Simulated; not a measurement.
Rock-salt BaO was calculated with r²SCAN+SOC (plane waves, PAW).

Run with plane-wave cutoff 560 eV, 10×10×10 k mesh, Fermi–Dirac smearing 0.01 eV, PAW data made under PBE.

The cell is scaled about its equilibrium volume:

```json
[
 {"V (Å³/atom)": "20.017", "P (GPa)": "5.40", "direct gap at Γ (eV)": "5.105", "smallest gap on the k mesh (eV)": "2.114"},
 {"V (Å³/atom)": "20.443", "P (GPa)": "3.40", "direct gap at Γ (eV)": "4.936", "smallest gap on the k mesh (eV)": "2.196"},
 {"V (Å³/atom)": "20.869", "P (GPa)": "1.60", "direct gap at Γ (eV)": "4.774", "smallest gap on the k mesh (eV)": "2.271"},
 {"V (Å³/atom)": "21.295", "P (GPa)": "0.00", "direct gap at Γ (eV)": "4.620", "smallest gap on the k mesh (eV)": "2.340"},
 {"V (Å³/atom)": "21.721", "P (GPa)": "-1.44", "direct gap at Γ (eV)": "4.472", "smallest gap on the k mesh (eV)": "2.402"},
 {"V (Å³/atom)": "22.147", "P (GPa)": "-2.72", "direct gap at Γ (eV)": "4.331", "smallest gap on the k mesh (eV)": "2.459"},
 {"V (Å³/atom)": "22.572", "P (GPa)": "-3.87", "direct gap at Γ (eV)": "4.196", "smallest gap on the k mesh (eV)": "2.511"}
]
```

The fundamental gap (2.34 eV at the equilibrium volume, with added k points) lies elsewhere than Γ–Γ.

Measured, for comparison: band gap 4.4 eV (temperature not stated, not corrected to a static lattice; as tabulated in Abedi et al. (2022), arXiv:2211.14644).
